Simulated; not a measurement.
# CH4Si (singlet): inputs that go wrong at scale of all distances = 1.744

3 inputs are run for CH4Si (singlet) as typed; the log has to tell whether the result can be used and what must change.

Program: an electronic-structure code, Gaussian basis. Level of theory: the settings change from run to run. These are calculated values, not measurements.

21 further runs of the same task are left out: 1 for a mislabelled method, 18 that didn't finish, 2 set aside as unsound or not needed.

## 1. The geometry

The geometry derives from a PBE0/def2-TZVP stationary point (not a proven minimum). All distances are scaled together.

6 atoms, charge 0, spin multiplicity 1.

Atoms are counted from 1 here; the program's logs count them from 0.

No contacts short enough for the rule that draws bonds.

## 2. Try 1

in.yaml reads:

```yaml
crystal:
  periodic: [false, false, false]
  atoms:
    - {symbol: Si, position_ang: [0.000000, 0.000000, 0.924127]}
    - {symbol: C, position_ang: [0.000000, 0.000000, -2.038546]}
    - {symbol: H, position_ang: [0.000000, 2.170331, 2.315383]}
    - {symbol: H, position_ang: [0.000000, -2.170331, 2.315383]}
    - {symbol: H, position_ang: [0.000000, 1.600068, -3.044691]}
    - {symbol: H, position_ang: [0.000000, -1.600068, -3.044691]}
basis:
  gaussian: {orbitals: cc-pVDZ}
correlation: {active_space: {window: {electrons: 2, orbitals: 2}, places: [1, 2]}}
accuracy: high
scf: {lower_state_search: off}
```

On the command line:

```bash
$ dft run in.yaml --threads 1 --pin off --events-out ev --progress --plain --max-ram 2393MiB
```

Log:

```text
Error: invalid value for `correlation.active_space`: name one of window, places and ras
```

It took 0.03 s on 1 thread of Arm Neoverse V1, shared host.

**Diagnosis.** The run was refused. The active space is defined twice. Fix: keep one definition.

## 3. Try 2

in.yaml reads:

```yaml
crystal:
  periodic: [false, false, false]
  atoms:
    - {symbol: Si, position_ang: [0.000000, 0.000000, 0.924127]}
    - {symbol: C, position_ang: [0.000000, 0.000000, -2.038546]}
    - {symbol: H, position_ang: [0.000000, 2.170331, 2.315383]}
    - {symbol: H, position_ang: [0.000000, -2.170331, 2.315383]}
    - {symbol: H, position_ang: [0.000000, 1.600068, -3.044691]}
    - {symbol: H, position_ang: [0.000000, -1.600068, -3.044691]}
basis:
  gaussian: {orbitals: "6-31G*", fitting: {mean_field: def2-universal-jkfit}, point_charges: [{charge: -0.50, position_ang: [3.741, -0.921, 0.344]}]}
magnetization: {spin_polarized: false}
correlation: {method: sc_nevpt2, electrons: outside_noble_gas}
```

Launched as before.

Log:

```text
Error: this correlation method needs an active space: name one as the reference
```

Run time: 0.03 s. Hardware: 1 thread of Arm Neoverse V1, shared host.

Diagnosis: The run was refused. This method needs an active space and has none. Cure: add an active_space block.

## 4. Try 3

in.yaml reads:

```yaml
crystal:
  periodic: [false, false, false]
  atoms:
    - {symbol: Si, position_ang: [0.000000, 0.000000, 0.924127]}
    - {symbol: C, position_ang: [0.000000, 0.000000, -2.038546]}
    - {symbol: H, position_ang: [0.000000, 2.170331, 2.315383]}
    - {symbol: H, position_ang: [0.000000, -2.170331, 2.315383]}
    - {symbol: H, position_ang: [0.000000, 1.600068, -3.044691]}
    - {symbol: H, position_ang: [0.000000, -1.600068, -3.044691]}
basis:
  gaussian: {orbitals: "6-31++G**"}
correlation: {method: sc_nevpt2, electrons: outside_noble_gas, active_space: {window: {electrons: 2, orbitals: 2}, states: [{multiplicity: 1, irrep: 12, weights: [1]}]}}
```

Same command.

Log:

```text
Functional definition: HF
  name "HF"
  cite "Fock, Z. Phys. 61, 126 (1930) doi:10.1007/BF01340294"
  parent pbe
  exchange = exact_x
  correlation = 0
1106 factors; integrals over basis functions are off by at most 2.2e-7 eV
mean field evaluation 1: about -8933.7331 eV, gradient 2.0e1 eV
mean field evaluation 2: about -8933.7365 eV, gradient 2.0e1 eV
mean field evaluation 4: about -8936.5083 eV, gradient 2.0e0 eV
mean field evaluation 8: about -8936.5548 eV, gradient 1.4e-1 eV
mean field evaluation 16: about -8930.4359 eV, gradient 7.4e0 eV
mean field evaluation 32: about -8936.5551 eV, gradient 9.2e-2 eV
mean field evaluation 64: about -8933.3806 eV, gradient 8.3e-1 eV
mean field -8936.55524888 eV, -328.4123479817 hartree, gradient 1.4e-6 eV, S^2 0.000000; 8 other end points of the search recorded, 0 dependent functions left out; unrestricted orbitals would lower it
reference -8936.55524888 eV, -328.4123479817 hartree; 12, 12 occupied and 54, 54 virtual orbitals, 1106 factors
Error: the irrep 12 is not accepted for these orbitals, which take A1, B1, B2, A2, or 1 to 4
```

Wall time 1.8 s (1 thread of Arm Neoverse V1, shared host).

What is wrong: The run stopped with an error. The symmetry label isn't in the molecule's group. Fix: name an irrep that the log lists.

## 5. Summary

| try | level | ended | cause | time |
| --- | --- | --- | --- | --- |
| 1 | CASSCF(2,2)/cc-pVDZ | refused | the active space is defined twice | 0.03 s |
| 2 | 'sc_nevpt2'/6-31G* | refused | this method needs an active space and has none | 0.03 s |
| 3 | NEVPT2(2,2)/6-31++G** | stopped by an error | the symmetry label isn't in the molecule's group | 1.8 s |

2 refused, 1 stopped by an error.
